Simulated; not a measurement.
With r²SCAN in a plane-wave PAW code, SnS in the orthorhombic phase (Pnma; Sn on 4c, S on 4c) relaxes to a = 11.344 Å, b = 3.955 Å, c = 4.553 Å. Sn has 3 nearest neighbours from 2.64 Å (trigonal pyramidal); S has 3 nearest neighbours from 2.64 Å (trigonal pyramidal). Its formation energy from the elements is -0.49 eV/atom, with no fitted shifts.

The Kohn–Sham gap is 1.17 eV (indirect).

Measured, for comparison: gap (eV) 1.08 [compiled measured gap; temperature not stated; as given in Manish Kothakonda, Aaron D. Kaplan, Eric B. Isaacs et al., ACS Materials Au (2022), arXiv:2208.02841] against 1.17 (no spin–orbit coupling). The calculation is for a static lattice.

Symmetry was held in the r²SCAN relaxation. A crystal of weakly bound layers computed without a dispersion correction: the cell and the soft elastic constants depend strongly on that. The references are the lowest solids computed at this level, not always the standard phases. Spin–orbit coupling is left out wherever it is not named.

Potentials: the later of the program's two PAW sets.
